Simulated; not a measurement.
Rock-salt RbI, treated with Hartree–Fock (PAW).

Numerical settings: plane-wave cutoff 460 eV, 6×6×6 k mesh, Fermi–Dirac smearing 0.01 eV, scalar-relativistic PAW data made under PBE.

Equation-of-state points:

```csv
V (Å³/atom),E − E_lowest (meV/atom),P (GPa)
55.654,4.08,0.465
56.470,2.09,0.322
57.119,1.00,0.217
58.584,0.00,0.004
60.048,0.81,-0.179
61.513,3.17,-0.336
```

Question: What bulk modulus B0 and pressure derivative B′ does a third-order Birch–Murnaghan fit give?

Answer: V0 = 58.623 Å³/atom, B0 = 7.84 GPa, B′ = 4.9 (fit to the energies at full precision).

Measured, for comparison: bulk modulus 13.1 GPa (4 K, zero-point motion not removed; as tabulated in Doll and Stoll (1998), arXiv:cond-mat/9801031); equilibrium volume per atom 47.89 Å³/atom (low temperature, zero-point motion not removed; as tabulated in Doll and Stoll (1998), arXiv:cond-mat/9801031). Computed (rounded) less measured: bulk modulus -40 %, equilibrium volume per atom +22.4 %.

Note: the cell is over a tenth larger than the published one: the level's own overestimate first of all, though another phase or state, or a fault of the published cell, is possible.

Spin–orbit coupling is not included.

The computed numbers hold no vibrational or temperature effects.

The result took roughly 13 core-minutes.
